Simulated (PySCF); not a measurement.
# revPBE/cc-pVTZ run of SiS (SMILES [Si-]#[S+])

Aim: the energy change on altering one bond length of SiS at revPBE/cc-pVTZ, from 2 runs. The job is set up through a Python script.

The results are computed with PySCF 2.14.0.

6 further runs of the same task are left out: 6 set aside as unsound or not needed.

**Experimental background.**

From NIST CCCBDB, for the gas: dipole moment 1.73 D.

The results are compared with them further down.

## 1. The molecule

SiS has 2 atoms, charge 0, and is taken as a singlet. SMILES: `[Si-]#[S+]`. Geometry: the measured bond length.

Bond lengths: Si1–S2 1.929 Å.

## 2. The energy at revPBE/cc-pVTZ

input.py

```python
# silylene, thioxo-
from pyscf import gto, dft

mol = gto.M(
    atom='''
Si   0.000000   0.000000   0.000000
S    0.000000   0.000000   1.929321
''',
    basis='cc-pvtz',
    verbose=3,
    max_memory=1860,
    charge=0,
)

calc0 = dft.RKS(mol)
calc0.xc = 'revpbe'
calc0.grids.level = 5
calc0.conv_tol = 1e-10
calc0.kernel()
if not calc0.converged:
    calc0 = calc0.newton().run(calc0.mo_coeff, calc0.mo_occ)

energy = calc0.e_tot
print('E(%s) = %.9f' % ('REVPBE', energy))
```

The run is started by

```console
$ OMP_NUM_THREADS=1 python input.py
```

Log:

```text
converged SCF energy = -687.592379015908
E(REVPBE) = -687.592379016
```

Wall time 4.2 s (1 thread of Arm Neoverse V2, shared host); peak memory 0.32 GiB.

## 3. The distorted shape at the same level

job.py

```python
from pyscf import gto, dft

molecule = gto.M(
    atom='Si 0.000000 0.000000 -1.543479; S 0.000000 0.000000 1.929321',
    verbose=3,
    basis='cc-pvtz',
    max_memory=1860,
)

mf = dft.RKS(molecule)
mf.xc = 'revpbe'
mf.grids.level = 5
mf.conv_tol = 1e-10
mf.kernel()
if not mf.converged:
    mf = mf.newton().run(mf.mo_coeff, mf.mo_occ)

e_final = mf.e_tot
print('Final energy', e_final)
```

The run is started by

```console
$ OMP_NUM_THREADS=1 python job.py
```

Log:

```text
SCF not converged.
SCF energy = -687.386259663578
converged SCF energy = -687.386259669866
Final energy -687.3862596698656
```

Run time: 14 s. Hardware: 1 thread of Arm Neoverse V2, shared host; peak memory 0.34 GiB.

## 4. What came out

Level: revPBE/cc-pVTZ.

| quantity | value |
| --- | --- |
| first shape: total energy | -687.59238 Eh |
| first shape: dipole moment | 1.47 D |
| first shape: HOMO energy | -6.87 eV |
| first shape: LUMO energy | -3.04 eV |
| first shape: HOMO–LUMO gap | 3.83 eV |
| distorted shape: total energy | -687.38626 Eh |
| distorted shape: dipole moment | 4.97 D |
| distorted shape: HOMO energy | -5.46 eV |
| distorted shape: LUMO energy | -5.03 eV |
| distorted shape: HOMO–LUMO gap | 0.43 eV |
| energy change with the Si1–S2 bond stretched from 1.929 to 3.473 Å | 5.609 eV |

What this shows: One bond (distorted shape) is far stretched, which a spin-restricted single reference describes badly; a broken-symmetry solution may lie lower. With the Si1–S2 bond stretched from 1.929 to 3.473 Å the energy rises by 5.61 eV (541 kJ/mol). The first shape isn't relaxed at this level, so the change isn't measured from a minimum. A restricted reference can't describe the breaking bond well at this length. Experiment gives 1.73 D for the dipole moment (NIST CCCBDB), so the computed value is 0.26 D (15 %) too low.
